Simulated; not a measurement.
**CHAlSi (triplet): from a generated start to a stationary point**

Where does this start of CHAlSi (triplet) end when it is relaxed?

Program: an electronic-structure code, Gaussian basis. Level of theory: UKS PBE0/def2-TZVP. These are calculated values, not measurements.

## (1) Starting geometry

4 atoms, charge 0, spin multiplicity 3.

Atoms are counted from 1 here; the program's logs count them from 0.

Bond lengths: Al1–Si2 2.448 Å, Al1–H4 1.668 Å, Si2–C3 1.738 Å. Angles: Si2–Al1–H4 159.6°, Al1–Si2–C3 157.2°.

As a file:

```
Al   -1.6910    0.2249    0.0008
Si    0.7047   -0.2780   -0.0013
C     2.4112    0.0510    0.0009
H    -3.1010    1.1157    0.0052
```

The start was built by rule and, where that kept it together, relaxed with GFN2-xTB. Sticks and bond lists go by distance. 

## (2) The run

in.yaml reads:

```yaml
crystal:
  periodic: [false, false, false]
  atoms:
    - {symbol: Al, position_ang: [-1.691033, 0.224949, 0.000752]}
    - {symbol: Si, position_ang: [0.704688, -0.277970, -0.001307]}
    - {symbol: C, position_ang: [2.411250, 0.051026, 0.000934]}
    - {symbol: H, position_ang: [-3.101036, 1.115731, 0.005173]}
basis:
  gaussian: {orbitals: def2-TZVP}
magnetization: {spin_polarized: true, initial_magnetization: 2}
hamiltonian: {xc: pbe0}
relax: {f_tol: 0.004, max_steps: 80}
```

Started as:

```sh
$ dft run in.yaml --threads 1 --pin off --events-out ev --progress --plain --max-ram 2176MiB
```

The program printed:

```text
Functional definition: PBE0
  name "PBE0"
  cite "Adamo & Barone, J. Chem. Phys. 110, 6158 (1999) doi:10.1063/1.478522"
  cite "Perdew, Burke & Ernzerhof, Phys. Rev. Lett. 77, 3865 (1996) doi:10.1103/PhysRevLett.77.3865"
  parent pbe
  parameter a = 0.25
  parameter kappa = 0.804
  parameter beta = 0.06672455060314922
  exchange = (1 - a)*pbe_x(kappa = kappa, mu = beta*pi^2/3) + a*exact_x
  correlation = pbe_c(beta = beta)
771 factors; their error is unknown
mean field evaluation 1: about -15500.8163 eV, gradient 4.0e1 eV
mean field evaluation 2: about -15382.7493 eV, gradient 9.6e1 eV
mean field evaluation 4: about -15510.9362 eV, gradient 1.2e1 eV
mean field evaluation 8: about -15512.4215 eV, gradient 1.4e0 eV
mean field evaluation 16: about -15512.8213 eV, gradient 7.3e-2 eV
mean field evaluation 32: about -15512.7868 eV, gradient 3.5e-1 eV
mean field -15512.82133189 eV, -570.0856689789 hartree, gradient 4.4e-6 eV, S^2 2.061349; 5 other end points of the search recorded, 0 dependent functions left out
the calculation of the forces begins
reference -15512.82136116 eV, -570.0856700545 hartree; 18, 16 occupied and 93, 95 virtual orbitals, 771 factors
relax step   1: F+E_penalty+E_count = -15512.82133189 eV  Δ(F+E_penalty+E_count) = +0.000e0 eV  max|allowed force component| = 1.047e0 eV/Å  Δτ_max = 0.0000 Å  (159 SCF iters, accepted)
these checks for a lower state are left out or cut short: starts, cluster_reference, orbital_swaps, neighbouring_geometries, increment
771 factors; their error is unknown
mean field -15513.13407572 eV, -570.0971621027 hartree, gradient 6.1e-7 eV, S^2 2.055531; 0 other end points of the search recorded, 0 dependent functions left out
the calculation of the forces begins
reference -15513.13410454 eV, -570.0971631620 hartree; 18, 16 occupied and 93, 95 virtual orbitals, 771 factors
relax step   2: F+E_penalty+E_count = -15513.13407572 eV  Δ(F+E_penalty+E_count) = -3.127e-1 eV  max|allowed force component| = 6.410e-1 eV/Å  Δτ_max = 0.1953 Å  (121 SCF iters, accepted)
these checks for a lower state are left out or cut short: starts, cluster_reference, orbital_swaps, neighbouring_geometries, increment
771 factors; their error is unknown
mean field evaluation 64: about -15513.3114 eV, gradient 9.8e-2 eV
mean field -15513.31184074 eV, -570.1036948466 hartree, gradient 6.1e-6 eV, S^2 2.105149; 0 other end points of the search recorded, 0 dependent functions left out
the calculation of the forces begins
reference -15513.31186989 eV, -570.1036959180 hartree; 18, 16 occupied and 93, 95 virtual orbitals, 771 factors
relax step   3: F+E_penalty+E_count = -15513.31184074 eV  Δ(F+E_penalty+E_count) = -1.778e-1 eV  max|allowed force component| = 4.139e-1 eV/Å  Δτ_max = 0.1949 Å  (93 SCF iters, accepted)
these checks for a lower state are left out or cut short: starts, cluster_reference, orbital_swaps, neighbouring_geometries, increment
771 factors; their error is unknown
mean field -15513.46401246 eV, -570.1092870542 hartree, gradient 4.4e-6 eV, S^2 2.331746; 0 other end points of the search recorded, 0 dependent functions left out
the calculation of the forces begins
reference -15513.46404065 eV, -570.1092880904 hartree; 18, 16 occupied and 93, 95 virtual orbitals, 771 factors
relax step   4: F+E_penalty+E_count = -15513.46401246 eV  Δ(F+E_penalty+E_count) = -1.522e-1 eV  max|allowed force component| = 1.575e0 eV/Å  Δτ_max = 0.1955 Å  (85 SCF iters, accepted)
these checks for a lower state are left out or cut short: starts, cluster_reference, orbital_swaps, neighbouring_geometries, increment
771 factors; their error is unknown
mean field evaluation 96: about -15513.5390 eV, gradient 3.2e-3 eV
mean field -15513.58742623 eV, -570.1138224266 hartree, gradient 1.3e-5 eV, S^2 2.439099; 0 other end points of the search recorded, 0 dependent functions left out
the calculation of the forces begins
reference -15513.58745464 eV, -570.1138234707 hartree; 18, 16 occupied and 93, 95 virtual orbitals, 771 factors
relax step   5: F+E_penalty+E_count = -15513.58742623 eV  Δ(F+E_penalty+E_count) = -1.234e-1 eV  max|allowed force component| = 1.936e0 eV/Å  Δτ_max = 0.1951 Å  (62 SCF iters, accepted)
these checks for a lower state are left out or cut short: starts, cluster_reference, orbital_swaps, neighbouring_geometries, increment
771 factors; their error is unknown
mean field -15513.67069342 eV, -570.1168824396 hartree, gradient 1.5e-5 eV, S^2 2.491366; 0 other end points of the search recorded, 0 dependent functions left out
the calculation of the forces begins
reference -15513.67072252 eV, -570.1168835089 hartree; 18, 16 occupied and 93, 95 virtual orbitals, 771 factors
relax step   6: F+E_penalty+E_count = -15513.67069342 eV  Δ(F+E_penalty+E_count) = -8.327e-2 eV  max|allowed force component| = 2.077e0 eV/Å  Δτ_max = 0.1977 Å  (54 SCF iters, accepted)
these checks for a lower state are left out or cut short: starts, cluster_reference, orbital_swaps, neighbouring_geometries, increment
771 factors; their error is unknown
mean field -15513.83555821 eV, -570.1229411087 hartree, gradient 2.4e-5 eV, S^2 2.370399; 0 other end points of the search recorded, 0 dependent functions left out
the calculation of the forces begins
reference -15513.83558715 eV, -570.1229421723 hartree; 18, 16 occupied and 93, 95 virtual orbitals, 771 factors
relax step   7: F+E_penalty+E_count = -15513.83555821 eV  Δ(F+E_penalty+E_count) = -1.649e-1 eV  max|allowed force component| = 8.001e-1 eV/Å  Δτ_max = 0.1756 Å  (56 SCF iters, accepted)
these checks for a lower state are left out or cut short: starts, cluster_reference, orbital_swaps, neighbouring_geometries, increment
771 factors; their error is unknown
mean field evaluation 128: about -15513.9133 eV, gradient 3.7e-5 eV
mean field -15513.91325318 eV, -570.1257963463 hartree, gradient 3.7e-5 eV, S^2 2.326097; 0 other end points of the search recorded, 0 dependent functions left out
the calculation of the forces begins
reference -15513.91328208 eV, -570.1257974084 hartree; 18, 16 occupied and 93, 95 virtual orbitals, 771 factors
relax step   8: F+E_penalty+E_count = -15513.91325318 eV  Δ(F+E_penalty+E_count) = -7.769e-2 eV  max|allowed force component| = 4.379e-1 eV/Å  Δτ_max = 0.0976 Å  (50 SCF iters, accepted)
these checks for a lower state are left out or cut short: starts, cluster_reference, orbital_swaps, neighbouring_geometries, increment
771 factors; their error is unknown
mean field -15513.95864036 eV, -570.1274642943 hartree, gradient 2.2e-5 eV, S^2 2.279798; 0 other end points of the search recorded, 0 dependent functions left out
the calculation of the forces begins
reference -15513.95866869 eV, -570.1274653355 hartree; 18, 16 occupied and 93, 95 virtual orbitals, 771 factors
relax step   9: F+E_penalty+E_count = -15513.95864036 eV  Δ(F+E_penalty+E_count) = -4.539e-2 eV  max|allowed force component| = 5.227e-1 eV/Å  Δτ_max = 0.1948 Å  (56 SCF iters, accepted)
these checks for a lower state are left out or cut short: starts, cluster_reference, orbital_swaps, neighbouring_geometries, increment
771 factors; their error is unknown
mean field -15514.01492946 eV, -570.1295328808 hartree, gradient 2.2e-5 eV, S^2 2.183732; 0 other end points of the search recorded, 0 dependent functions left out
the calculation of the forces begins
reference -15514.01495748 eV, -570.1295339104 hartree; 18, 16 occupied and 93, 95 virtual orbitals, 771 factors
relax step  10: F+E_penalty+E_count = -15514.01492946 eV  Δ(F+E_penalty+E_count) = -5.629e-2 eV  max|allowed force component| = 5.584e-1 eV/Å  Δτ_max = 0.1949 Å  (52 SCF iters, accepted)
these checks for a lower state are left out or cut short: starts, cluster_reference, orbital_swaps, neighbouring_geometries, increment
771 factors; their error is unknown
mean field -15514.22749072 eV, -570.1373443630 hartree, gradient 1.6e-5 eV, S^2 2.045423; 0 other end points of the search recorded, 0 dependent functions left out
the calculation of the forces begins
reference -15514.22751813 eV, -570.1373453703 hartree; 18, 16 occupied and 93, 95 virtual orbitals, 771 factors
relax step  11: F+E_penalty+E_count = -15514.22749072 eV  Δ(F+E_penalty+E_count) = -2.126e-1 eV  max|allowed force component| = 1.209e0 eV/Å  Δτ_max = 0.1949 Å  (65 SCF iters, accepted)
these checks for a lower state are left out or cut short: starts, cluster_reference, orbital_swaps, neighbouring_geometries, increment
771 factors; their error is unknown
mean field evaluation 160: about -15514.6625 eV, gradient 8.7e-4 eV
mean field -15514.66251078 eV, -570.1533310552 hartree, gradient 3.1e-5 eV, S^2 2.019065; 0 other end points of the search recorded, 0 dependent functions left out
the calculation of the forces begins
reference -15514.66253784 eV, -570.1533320495 hartree; 18, 16 occupied and 93, 95 virtual orbitals, 771 factors
relax step  12: F+E_penalty+E_count = -15514.66251078 eV  Δ(F+E_penalty+E_count) = -4.350e-1 eV  max|allowed force component| = 1.688e0 eV/Å  Δτ_max = 0.1950 Å  (53 SCF iters, accepted)
these checks for a lower state are left out or cut short: starts, cluster_reference, orbital_swaps, neighbouring_geometries, increment
771 factors; their error is unknown
mean field -15515.12779187 eV, -570.1704298199 hartree, gradient 2.1e-5 eV, S^2 2.018508; 0 other end points of the search recorded, 0 dependent functions left out
the calculation of the forces begins
reference -15515.12781886 eV, -570.1704308116 hartree; 18, 16 occupied and 93, 95 virtual orbitals, 771 factors
relax step  13: F+E_penalty+E_count = -15515.12779187 eV  Δ(F+E_penalty+E_count) = -4.653e-1 eV  max|allowed force component| = 1.431e0 eV/Å  Δτ_max = 0.1955 Å  (52 SCF iters, accepted)
these checks for a lower state are left out or cut short: starts, cluster_reference, orbital_swaps, neighbouring_geometries, increment
771 factors; their error is unknown
mean field -15515.32782436 eV, -570.1777808785 hartree, gradient 1.8e-5 eV, S^2 2.018725; 0 other end points of the search recorded, 0 dependent functions left out
the calculation of the forces begins
reference -15515.32785107 eV, -570.1777818600 hartree; 18, 16 occupied and 93, 95 virtual orbitals, 771 factors
relax step  14: F+E_penalty+E_count = -15515.32782436 eV  Δ(F+E_penalty+E_count) = -2.000e-1 eV  max|allowed force component| = 1.233e0 eV/Å  Δτ_max = 0.1950 Å  (53 SCF iters, accepted)
these checks for a lower state are left out or cut short: starts, cluster_reference, orbital_swaps, neighbouring_geometries, increment
771 factors; their error is unknown
mean field -15515.39683256 eV, -570.1803168829 hartree, gradient 2.4e-5 eV, S^2 2.019281; 0 other end points of the search recorded, 0 dependent functions left out
the calculation of the forces begins
reference -15515.39685890 eV, -570.1803178508 hartree; 18, 16 occupied and 93, 95 virtual orbitals, 771 factors
relax step  15: F+E_penalty+E_count = -15515.39683256 eV  Δ(F+E_penalty+E_count) = -6.901e-2 eV  max|allowed force component| = 3.547e-1 eV/Å  Δτ_max = 0.0875 Å  (47 SCF iters, accepted)
these checks for a lower state are left out or cut short: starts, cluster_reference, orbital_swaps, neighbouring_geometries, increment
771 factors; their error is unknown
mean field evaluation 192: about -15515.4294 eV, gradient 7.1e-2 eV
mean field -15515.42938134 eV, -570.1815130284 hartree, gradient 1.6e-5 eV, S^2 2.022202; 0 other end points of the search recorded, 0 dependent functions left out
the calculation of the forces begins
reference -15515.42940748 eV, -570.1815139891 hartree; 18, 16 occupied and 93, 95 virtual orbitals, 771 factors
relax step  16: F+E_penalty+E_count = -15515.42938134 eV  Δ(F+E_penalty+E_count) = -3.255e-2 eV  max|allowed force component| = 5.399e-1 eV/Å  Δτ_max = 0.1665 Å  (52 SCF iters, accepted)
these checks for a lower state are left out or cut short: starts, cluster_reference, orbital_swaps, neighbouring_geometries, increment
771 factors; their error is unknown
mean field -15515.44505570 eV, -570.1820890506 hartree, gradient 1.9e-5 eV, S^2 2.022403; 0 other end points of the search recorded, 0 dependent functions left out
the calculation of the forces begins
reference -15515.44508210 eV, -570.1820900209 hartree; 18, 16 occupied and 93, 95 virtual orbitals, 771 factors
relax step  17: F+E_penalty+E_count = -15515.44505570 eV  Δ(F+E_penalty+E_count) = -1.567e-2 eV  max|allowed force component| = 1.872e-1 eV/Å  Δτ_max = 0.0690 Å  (60 SCF iters, accepted)
these checks for a lower state are left out or cut short: starts, cluster_reference, orbital_swaps, neighbouring_geometries, increment
771 factors; their error is unknown
mean field -15515.45125702 eV, -570.1823169451 hartree, gradient 1.4e-5 eV, S^2 2.023205; 0 other end points of the search recorded, 0 dependent functions left out
the calculation of the forces begins
reference -15515.45128335 eV, -570.1823179126 hartree; 18, 16 occupied and 93, 95 virtual orbitals, 771 factors
relax step  18: F+E_penalty+E_count = -15515.45125702 eV  Δ(F+E_penalty+E_count) = -6.201e-3 eV  max|allowed force component| = 4.220e-2 eV/Å  Δτ_max = 0.0391 Å  (63 SCF iters, accepted)
these checks for a lower state are left out or cut short: starts, cluster_reference, orbital_swaps, neighbouring_geometries, increment
771 factors; their error is unknown
mean field -15515.45214064 eV, -570.1823494172 hartree, gradient 1.2e-5 eV, S^2 2.023839; 0 other end points of the search recorded, 0 dependent functions left out
the calculation of the forces begins
reference -15515.45216696 eV, -570.1823503847 hartree; 18, 16 occupied and 93, 95 virtual orbitals, 771 factors
relax step  19: F+E_penalty+E_count = -15515.45214064 eV  Δ(F+E_penalty+E_count) = -8.836e-4 eV  max|allowed force component| = 1.770e-1 eV/Å  Δτ_max = 0.0301 Å  (70 SCF iters, accepted)
these checks for a lower state are left out or cut short: starts, cluster_reference, orbital_swaps, neighbouring_geometries, increment
771 factors; their error is unknown
mean field evaluation 224: about -15515.4038 eV, gradient 3.8e-1 eV
mean field -15515.45267186 eV, -570.1823689391 hartree, gradient 1.7e-5 eV, S^2 2.023836; 0 other end points of the search recorded, 0 dependent functions left out
the calculation of the forces begins
reference -15515.45269819 eV, -570.1823699069 hartree; 18, 16 occupied and 93, 95 virtual orbitals, 771 factors
relax step  20: F+E_penalty+E_count = -15515.45267186 eV  Δ(F+E_penalty+E_count) = -5.312e-4 eV  max|allowed force component| = 1.728e-2 eV/Å  Δτ_max = 0.0064 Å  (63 SCF iters, accepted)
these checks for a lower state are left out or cut short: starts, cluster_reference, orbital_swaps, neighbouring_geometries, increment
771 factors; their error is unknown
mean field -15515.45269011 eV, -570.1823696099 hartree, gradient 2.3e-5 eV, S^2 2.023865; 0 other end points of the search recorded, 0 dependent functions left out
the calculation of the forces begins
reference -15515.45271644 eV, -570.1823705775 hartree; 18, 16 occupied and 93, 95 virtual orbitals, 771 factors
relax step  21: F+E_penalty+E_count = -15515.45269011 eV  Δ(F+E_penalty+E_count) = -1.825e-5 eV  max|allowed force component| = 2.629e-3 eV/Å  Δτ_max = 0.0030 Å  (56 SCF iters, accepted)
771 factors; their error is unknown
mean field evaluation 256: about -15515.4527 eV, gradient 6.8e-3 eV
mean field -15515.45269011 eV, -570.1823696099 hartree, gradient 2.3e-5 eV, S^2 2.023865; 4 other end points of the search recorded, 0 dependent functions left out
the calculation of the forces begins
reference -15515.45271644 eV, -570.1823705775 hartree; 18, 16 occupied and 93, 95 virtual orbitals, 771 factors
Total energy: -15515.45271644 eV, -570.1823705775 hartree
Atom 0 at    -1.242148    -0.551812    -0.003317 Å, force     0.001376    -0.002629    -0.000014 eV/Å
Atom 1 at     0.967217     1.265201     0.007089 Å, force    -0.000153     0.000567     0.000003 eV/Å
Atom 2 at     0.705641    -0.410235    -0.002020 Å, force    -0.000347    -0.000352    -0.000002 eV/Å
Atom 3 at    -2.106841     0.810582     0.003800 Å, force    -0.000876     0.002414     0.000013 eV/Å
Dipole moment:     0.064588     0.090350     0.000505 e Å
```

Wall time 3.1 min (1 thread of Intel Xeon Platinum 8259CL at 2.50GHz, shared host); peak memory 0.32 GiB.

The steps of the relaxation:

| step | energy from step 1 (eV) | largest force component (eV/Å) |
| --- | --- | --- |
| 1 | 0.0000 | 1.0468 |
| 2 | -0.3127 | 0.6410 |
| 3 | -0.4905 | 0.4139 |
| 4 | -0.6427 | 1.5752 |
| 5 | -0.7661 | 1.9364 |
| 6 | -0.8494 | 2.0774 |
| 7 | -1.0142 | 0.8001 |
| 8 | -1.0919 | 0.4379 |
| 9 | -1.1373 | 0.5227 |
| 10 | -1.1936 | 0.5584 |
| 11 | -1.4062 | 1.2087 |
| 12 | -1.8412 | 1.6879 |
| 13 | -2.3065 | 1.4310 |
| 14 | -2.5065 | 1.2332 |
| 15 | -2.5755 | 0.3547 |
| 16 | -2.6080 | 0.5399 |
| 17 | -2.6237 | 0.1872 |
| 18 | -2.6299 | 0.0422 |
| 19 | -2.6308 | 0.1770 |
| 20 | -2.6313 | 0.0173 |
| 21 | -2.6314 | 0.0026 |

Close pairs (by a distance rule), those that changed most:

| bond | before (Å) | after (Å) | change (Å) |
| --- | --- | --- | --- |
| Al1–C3 | 4.106 | 1.953 | -2.153 |
| Al1–Si2 | 2.448 | 2.861 | +0.413 |
| Al1–H4 | 1.668 | 1.614 | -0.054 |
| Si2–C3 | 1.738 | 1.696 | -0.042 |

Mulliken charges at the end point, from the report:

| atom | value (e) |
| --- | --- |
| Al1 | 0.20 |
| Si2 | 0.13 |
| C3 | -0.24 |
| H4 | -0.08 |

At the end: Bond lengths: Al1–C3 1.953 Å, Al1–H4 1.614 Å, Si2–C3 1.696 Å. Angles: C3–Al1–H4 118.2°, Al1–C3–Si2 103.0°.

## (3) What came out

```
                  quantity           value
                     steps              21
             energy gained        2.631 eV
shift from the start (rms)         1.286 Å
              total energy  -15515.4527 eV
             dipole moment          0.53 D
                      ⟨S²⟩           2.024
```

By distance, Al1–C3 formed and Al1–Si2 opened. Al1–C3 went from 4.106 to 1.953 Å. No vibrations were run, so this is a stationary point, not a proven minimum, and this spin need not be the ground state's.
